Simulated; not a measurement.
P:
```yaml
crystal:
  lattice:
    - [1.64881, -5.34384, 0.00000]
    - [1.64881, 5.34384, 0.00000]
    - [0.00000, 0.00000, 4.47307]
  atoms:
    - { symbol: P, position: [0.40123, 0.59877, 0.58565] }
    - { symbol: P, position: [0.59877, 0.40123, 0.41435] }
    - { symbol: P, position: [0.90123, 0.09877, 0.91435] }
    - { symbol: P, position: [0.09877, 0.90123, 0.08565] }
```

This is the r²SCAN+D4-relaxed structure.

All from the unnamed program at the r²SCAN+D4 level (PAW), unless another level is named. Give the electronic character.

no gap, with almost no states at the Fermi level (zero-gap or semimetallic).

What about the HSE06 gap on the r²SCAN+D4 cell?

0.44 eV (a hybrid on a coarse mesh can open a false gap in a semimetal).

Space group Cmce (black phosphorus). The r²SCAN+D4 relaxation kept the symmetry of its start; of distortions, only those at the zone centre were tested. The measured gap is 0.35 eV (temperature not stated; as given in arXiv:1807.05623), which this level misses.

Potentials: the later of the program's two PAW sets.
